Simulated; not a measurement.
NiSb (NiAs type, space group No. 194), PBE in a plane-wave PAW code, all energies at zero smearing, with the estimated change up to a 700 eV cutoff added, with one set of potentials and settings (totals compare only within such a set). Cell of 4 atoms (2 Ni, 2 Sb): -24649.466 eV.

```csv
element,reference phase,E (eV/atom)
Ni,"Fm-3m, 1 atoms in the cell, spin-polarised",-5839.7239
Sb,"R-3m, 2 atoms in the cell",-6484.4916
```

Formation energy per atom, worked out: (-24649.466 − 2×(-5839.7239) − 2×(-6484.4916))/4 = -0.259 eV/atom (-25 kJ per mol of atoms), at 0 K, without zero-point energy or fitted corrections.

Measured, for comparison: ΔH_f (eV/atom) -0.34 [room temperature; 298 K; sources disagree; as given in Yubo Zhang, Daniil A. Kitchaev, Julia Yang et al., npj Computational Materials (2018), doi:10.1038/s41524-018-0065-z] against -0.26. The calculation is for a static lattice.

Space group P6_3/mmc (NiAs type). The cell was relaxed with PBE under the symmetry of its start. The run is not spin-polarised. The references are the lowest solids computed at this level, not always the standard phases. Spin–orbit coupling is left out wherever it is not named.

Potentials: the later of the program's two PAW sets.
